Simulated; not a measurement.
**Data sheet: CuI (DFT)**

CuI:
```
CuI
1.0
    0.00000     2.93058     2.93058
    2.93058     0.00000     2.93058
    2.93058     2.93058     0.00000
Cu I
1 1
Direct
  0.75000   0.75000   0.75000
  0.00000   0.00000   0.00000
```

Space group F-43m (No. 216), zinc blende; conventional cell a = b = c = 5.861 Å, α = β = γ = 90.00°.

Method: LDA in a plane-wave PAW code. Structure relaxed to zero pressure with the same functional. Other levels are named where they apply.

### Cell and energy

```json
{
  "volume_per_atom": "25.17 Å³",
  "density": "6.28 g/cm³",
  "Formation energy from the elements (no fitted shifts)": "-111 meV/atom"
}
```

### Electronic structure

```json
{
 "band_gap": "1.23 eV (direct)",
 "valence_band_maximum": "at Γ",
 "conduction_band_minimum": "at Γ",
 "electron_effective_mass": "0.14 mₑ (isotropic)",
 "Hole effective mass, band 1 of 3 at the edge": "0.59 along [100], 2.8 along [110], 1.2 along [111] (mₑ)",
 "Hole effective mass, band 2 of 3 at the edge": "0.59 along [100], 0.59 along [110], 1.2 along [111] (mₑ)",
 "Hole effective mass, band 3 of 3 at the edge": "0.19 along [100], 0.15 along [110], 0.14 along [111] (mₑ)"
}
```

### Mechanics

```json
{
 "Bulk modulus (Birch–Murnaghan fit)": "56.7 GPa",
 "Pressure derivative B′": "5.1",
 "Elastic constants (relaxed ions, GPa)": "C11 = 71.1, C12 = 49.5, C44 = 26.9",
 "mechanical_stability": "stable (all eigenvalues of C positive)",
 "hill_bulk_and_shear_moduli": "56.7 and 18.6 GPa",
 "Young's modulus": "50.4 GPa",
 "Poisson's ratio": "0.35",
 "debye_temperature_from_the_elastic_constants": "197 K",
 "Piezoelectric stress constants (proper, relaxed ions, C/m²)": "e14 = e25 = e36 = 0.07"
}
```

### Dielectric response

```json
{
  "Electronic dielectric constant ε∞ (DFPT)": "6.82",
  "Static dielectric constant ε0 (ions relaxed, cell fixed)": "7.70",
  "Born charges (a third of the trace)": "Cu +0.96, I -0.96 e",
  "Largest static χ(2) component": "11 pm/V"
}
```

### Phonons

```json
{
  "Highest zone-centre frequency (without LO–TO term)": "19.3 meV",
  "zone_centre_stability": "no imaginary mode at Γ",
  "dynamical_stability_on_the_path": "stable (no imaginary branch)",
  "zero_point_energy": "21.5 meV/atom",
  "Vibrational entropy at 300 K": "43.2 J/(K·mol of atoms)"
}
```

Measured values beside these (the calculation is for a static lattice, so differences also hold thermal and zero-point effects unless the basis says static lattice):

| quantity | measured | LDA | basis and source |
|---|---|---|---|
| gap (eV) | 3.12 | 1.23 (no spin–orbit coupling) | temperature not stated; as given in arXiv:2211.14644 |
| a (Å) | 6.053 | 5.861 | temperature not stated; as given in arXiv:2305.18931 |
| B₀ (GPa) | 36.6 | 56.7 | temperature not stated; as given in Abhijith M. Gopakumar, M. K. Gupta, R. Mittal et al., Physical Chemistry Chemical Physics (2017), arXiv:1612.07068 |
| ε∞ | 4.84 | 6.82 | temperature not stated; square of the low-frequency refractive index; as given in Yuwei Li, Jifeng Sun, David J. Singh, Physical Review Materials (2018), arXiv:1803.04771 |
| ΔH_f (eV/atom) | -0.35 | -0.11 | room temperature; 298 K; as given in Amanda Wang, Ryan Kingsbury, Matthew McDermott et al., Scientific Reports (2021), doi:10.1038/s41598-021-94550-5 |

Symmetry was held in the LDA relaxation. The run is not spin-polarised. Signs of piezoelectric constants follow the polarity of the cell as given. The references are the lowest solids computed at this level, not always the standard phases. Spin–orbit coupling is left out wherever it is not named.

Potentials: the earlier of the program's two PAW sets. The files were generated under PBE; for other functionals the program regenerates the frozen cores, and for LDA and PBEsol the local potential too.
